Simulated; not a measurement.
Ba (bcc (W type), Im-3m) is relaxed with the unnamed program at the LDA level (PAW). What lattice parameters of the conventional cell result?

a = 4.751 Å.

Measured, for comparison: a (Å) 4.995 [static lattice; 0 K; as given in Gábor I. Csonka, John P. Perdew, Adrienn Ruzsinszky et al., Physical Review B (2009), arXiv:0903.4037] against 4.751. The calculation is for a static lattice.

The cell was relaxed with LDA under the symmetry of its start. The volume lies 14 % below the measured one (static lattice; 0 K; as given in Gábor I. Csonka, John P. Perdew, Adrienn Ruzsinszky et al., Physical Review B (2009), arXiv:0903.4037). Spin–orbit coupling is left out wherever it is not named.

Potentials: the earlier of the program's two PAW sets. The files were generated under PBE; for other functionals the program regenerates the frozen cores, and for LDA and PBEsol the local potential too.
